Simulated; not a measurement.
**Stiff and light: specific stiffness**

A short materials screen. The pitch of a micro-beam scales with √(E/ρ), and the ratio of shear to bulk modulus hints at brittleness.

The reference row is 3C-SiC. A doubly clamped beam 10 μm long and 500 nm thick, first flexural mode, no residual stress.

Where the numbers come from: K, G: r²SCAN, elastic tensor, Hill average; density, volume per atom: r²SCAN, relaxed cell.

Definitions used: Pugh ratio k = G/K (over about 0.57 points to brittle, under it to ductile behaviour); E = 9KG/(3K + G); bar speed = √(E/ρ); f = 1.028 √(E/ρ) t/L², in MHz for km/s, nm and μm.

```csv
crystal,K (GPa),G (GPa),density (g/cm³),V (Å³/atom),measured K (GPa),measured G (GPa),k = G/K,E (GPa),bar speed (km/s),beam frequency (MHz)
AlN (wurtzite),211,133,3.27,10.40,211,133,0.63,330,10.05,51.7
diamond,451,549,3.54,5.64,442,534,1.22,1172,18.20,93.5
"3C-SiC, reference",227,203,3.22,10.33,225,–,0.89,469.2,12.07,62.0
TiC (rock salt),262,193,4.91,10.13,–,–,0.74,464.9,9.73,50.0
BN (wurtzite),392,405,3.49,5.90,–,–,1.03,903.8,16.09,82.7
TiN (rock salt),296,202,5.42,9.48,–,–,0.68,493.7,9.54,49.0
```

Runs started from generated or typed cells of the structure named: AlN; diamond; 3C-SiC; TiC; BN; TiN. Of the phases: diamond is metastable against graphite at zero pressure. Over 15 meV/atom above the lowest phase of their formula at hand: BN (79 meV/atom above a layered phase, by r²SCAN without a dispersion term, so the size of this gap is uncertain). Spin–orbit coupling is left out unless named.

The steps for BN:

k = 405/392 = 1.03; E = 9 × 392 × 405/(3 × 392 + 405) = 903.8 GPa; bar speed: √(903.8/3.49) = 16.09 km/s; f = 1.028 × 16.09 × 500/10² = 82.7 MHz.

Ranking by beam frequency, highest first: diamond (93.5 ± 1.9), BN (82.7 ± 1.7), 3C-SiC (62.0 ± 1.3), AlN (51.7 ± 1.1), TiC (50.0 ± 1.1) ≈ TiN (49.0 ± 1.1). The ± follows from allowances picked for this note (K 5 %, G 5 %, density 1 %), carried to first order and added in quadrature; ≈ joins neighbours closer than their two ± added in quadrature. 2 of the 5 others clearly beat the reference on this figure.

K falls with volume per atom in these rows (rank correlation −1.00 over 6 rows). The usual reason: bulk modulus is bond energy per volume, so short bonds count steeply.

K, computed minus measured: AlN 0 %, diamond +2 %, 3C-SiC +1 %. G, computed minus measured: AlN 0 %, diamond +3 %.

Polycrystal averages of solids that hold B, C, N, O or Si, with a universal anisotropy index under 0.8. Film stress and anchors shift real frequencies, and Pugh's ratio is a rule of thumb. Where several phases of a formula are at hand, those over 0.1 eV/atom above the lowest were not drawn (by r²SCAN where it compared them, else by the largest value; a layered or molecular lowest phase counts only with a dispersion term); other phases could lie lower still. Values belong to the structures named, which need not be the stable ones; other polymorphs differ. The rows are a sample and no shortlist: familiar crystals first, some related and some not, whatever their agreement with measurement; tables with many equal figures were not kept. Limits of the draw: G over 60 GPa and over half of K, three elements at most and B, C, N, O or Si among them, no carbonates, anisotropy index under 0.8; for moduli and speeds, an anisotropy index under 2.5, no layered crystals; no unfamiliar magnets, and cubic perovskites only if shown or known to be stable. As a rule kept out of such tables: 4f compounds, open-shell compounds run without a Hubbard term, cells found unstable in the tests at hand, cells close to a higher symmetry, and runs set to a pressure or over 12 % in volume from the crystal's fullest run. A dash marks a value that is not given here.

A measured value of the kinds listed is shown where the reference table holds a checked lead value of that kind for the structure, not marked there as doubtful, approximate or recalled, whatever its agreement with ours; values from the Materials Project, the COD, web pages and sources after 2024 are not used, and direct gaps only where our runs find the gap direct. Measured values: AlN K (temperature not stated), diamond G (temperature not stated), as given in Toher et al. 2017, arXiv:1611.05714. AlN G (Hill average of measured single-crystal constants; temperature not stated), as given in arXiv:1811.08464. diamond K (from single-crystal Cij; temperature not stated), 3C-SiC K (from single-crystal Cij; temperature not stated), as given in Råsander et al. 2015, arXiv:1505.02379. Differences from them hold thermal and zero-point effects unless the basis says static lattice.
